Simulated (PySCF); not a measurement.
Working out the ionisation energy of F

F [He] 2s2 2p5 (2P) → F⁺ [He] 2s2 2p4 (3P). All numbers are calculated (PySCF 2.14, no relativity, point nucleus, in def2-QZVPPD). Frozen: nothing. Energies in hartree (1 hartree = 27.21139 eV):

```json
{"part": "UHF", "F (lower)": "-99.415928", "F⁺ (upper)": "-98.840749"}
{"part": "CCSD correlation", "F (lower)": "-0.256284", "F⁺ (upper)": "-0.197050"}
{"part": "(T)", "F (lower)": "-0.004878", "F⁺ (upper)": "-0.002624"}
```

Task: What does Hartree-Fock give?

Result: (-98.840749) − (-99.415928) = 0.575179 hartree = 15.651 eV.

Task: What do CCSD and CCSD(T) give?

Result: The CCSD correlation energies differ by 0.059234 hartree = 1.612 eV and the triples by 0.002254 hartree = 0.061 eV, so CCSD gives 17.263 eV and CCSD(T) 17.324 eV.

Measured between the centres of the two terms (NIST): 17.427 eV, so CCSD(T) (valence and next inner shell) is off by -0.103 eV.

What remains against the reference includes basis incompleteness and higher excitations.
